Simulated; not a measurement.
## Fe: computed property card

Fe:
```
Fe
1.0
   -1.39274     1.39274     1.39274
    1.39274    -1.39274     1.39274
    1.39274     1.39274    -1.39274
Fe
1
Direct
  0.00000   0.00000   0.00000
```
The run is spin-polarised; directions of the spins, atom by atom: ↑.

Space group Im-3m (No. 229), bcc (W type); conventional cell a = b = c = 2.785 Å, α = β = γ = 90.00°.

Method: the unnamed program at the PBEsol level (PAW). The cell and atoms are relaxed at this level. Other levels are named where they apply.

### Cell and energy

Volume per atom: 10.81 Å³
Density: 8.58 g/cm³

### Electronic structure

Electronic character: metallic (no gap)
Density of states at the Fermi level: 0.94 states/eV per atom (mean over ±0.08 eV)

### Magnetism

* **Magnetic order**: ferromagnetic
* **Net moment**: 2.08 μB per atom

### Mechanics

- Bulk modulus (Birch–Murnaghan fit) = 224 GPa
- Pressure derivative B′ = 5.3
- Elastic constants (relaxed ions, GPa) = C11 = 324, C12 = 176, C44 = 137
- Mechanical stability = stable (all eigenvalues of C positive)
- Hill bulk and shear moduli = 226 and 107 GPa
- Young's modulus = 277 GPa
- Poisson's ratio = 0.30
- Debye temperature from the elastic constants = 531 K

Measured values beside these (the calculation is for a static lattice, so differences also hold thermal and zero-point effects unless the basis says static lattice):

```tsv
quantity	measured	PBEsol	basis and source
a (Å)	2.853	2.785	static lattice; 0 K; static lattice: zero-point anharmonic expansion removed; as given in Daniel Mejia-Rodriguez, S. B. Trickey, Physical review. B. (2018), arXiv:1807.09216
B₀ (GPa)	174	224	static lattice; 0 K; corrected for temperature and zero-point phonon effects; as given in H. Levämäki, M. P. J. Punkkinen, K. Kokko et al., Physical Review B (2014), arXiv:1402.3671
C11 (GPa)	243	324	0 K or low temperature; 4 K; as given in Xianwei Sha, R. E. Cohen, Physical Review B (2006), arXiv:cond-mat/0612308
C12 (GPa)	138	176	0 K or low temperature; 4 K; as given in Xianwei Sha, R. E. Cohen, Physical Review B (2006), arXiv:cond-mat/0612308
C44 (GPa)	122	137	0 K or low temperature; 4 K; as given in Xianwei Sha, R. E. Cohen, Physical Review B (2006), arXiv:cond-mat/0612308
```

The PBEsol relaxation kept the symmetry of its start. The final state is ferromagnetic, chosen from 3 collinear starts compared on coarse meshes (ties went to the first, and starts can fall back to one state), not a proven ground state. Textbook magnetic order: ferromagnetic. As this level gives no gap, shear constants depend on the k-mesh and smearing (Fermi–Dirac, 0.1 eV here). On the denser mesh and wider smearing of the elastic run this cell carries a stress of 0.4 GPa.

Potentials: the earlier of the program's two PAW sets. The files were generated under PBE; for other functionals the program regenerates the frozen cores, and for LDA and PBEsol the local potential too.
